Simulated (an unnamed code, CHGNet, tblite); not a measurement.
**How well does each level of theory give the equilibrium lattice constant a of 2H WS₂?**

Reference value: 3.153 Å (measured, 300 K, not corrected to a static lattice; as tabulated in arXiv:1605.07067).

```json
[
 {"level (code)": "GFN1-xTB (tblite)", "value (Å)": "3.194"},
 {"level (code)": "CHGNet 0.3.0", "value (Å)": "3.186"},
 {"level (code)": "LDA (unnamed code)", "value (Å)": "…"},
 {"level (code)": "PBE (unnamed code)", "value (Å)": "3.188"},
 {"level (code)": "PBE+SOC (unnamed code)", "value (Å)": "3.187"},
 {"level (code)": "PBEsol+SOC (unnamed code)", "value (Å)": "3.145"},
 {"level (code)": "PBE-D3(BJ) (unnamed code)", "value (Å)": "3.154"},
 {"level (code)": "PBE-D4 (unnamed code)", "value (Å)": "…"},
 {"level (code)": "r²SCAN (unnamed code)", "value (Å)": "3.182"},
 {"level (code)": "r²SCAN+SOC (unnamed code)", "value (Å)": "3.181"},
 {"level (code)": "r²SCAN+rVV10 (unnamed code)", "value (Å)": "…"},
 {"level (code)": "HSE06 (unnamed code)", "value (Å)": "…"}
]
```

Q: Fill in the missing entries.

A: 
- LDA (unnamed code), value (Å): 3.127
- PBE-D4 (unnamed code), value (Å): 3.156
- r²SCAN+rVV10 (unnamed code), value (Å): 3.170
- HSE06 (unnamed code), value (Å): 3.158

Differences against the reference: GFN1-xTB +1.30 %, CHGNet 0.3.0 +1.05 %, LDA -0.82 %, PBE +1.11 %, PBE+SOC +1.08 %, PBEsol+SOC -0.25 %, PBE-D3(BJ) +0.03 %, PBE-D4 +0.10 %, r²SCAN +0.92 %, r²SCAN+SOC +0.89 %, r²SCAN+rVV10 +0.54 %, HSE06 +0.16 %.

Leaving aside CHGNet 0.3.0 (doubt noted below): The reference is not for a static lattice or low temperature, so close values are not ranked against it. Off by more than 1.25 %, or 1.75 % on the side where a correction would as a rule narrow the miss (bounds picked here): GFN1-xTB (+1.30 %).

The measured value isn't corrected to a static lattice, so vibrations enter the comparison. The crystal itself was run without spin with LDA, PBE, PBE-D3(BJ), PBE-D4, r²SCAN, HSE06; a magnetic state was not tried in these runs. Density-functional levels without +SOC have no spin–orbit coupling. GFN1-xTB: the method was fitted mainly to molecules. GFN1-xTB: the run uses a supercell at the zone centre in place of a k mesh. CHGNet 0.3.0: the layers lie much further apart than in the first-principles cells (c is 17.6 Å). CHGNet 0.3.0: the cell moved over 20 % in volume from its start. LDA: LDA has no dispersion term either, though it tends to give short spacings of layers, chains or molecules. PBE, PBE+SOC, r²SCAN, r²SCAN+SOC, HSE06: for a layered or molecular solid the relaxed cell lies over 5 % above the published volume, where the minimum can be shallow. PBE, PBE+SOC, PBEsol+SOC, r²SCAN, r²SCAN+SOC, HSE06: the cell comes from a level without a dispersion term, which matters for the spacing of layers, chains or molecules. Cutoffs and k meshes differ between the levels. The unnamed code's density-functional and Hartree–Fock values are scalar-relativistic unless marked +SOC, with PAW data made under PBE.

Machine-learned potentials (CHGNet 0.3.0) are trained on DFT data: a solid inside that data is no test of them.

Differences are worked out from the printed values.
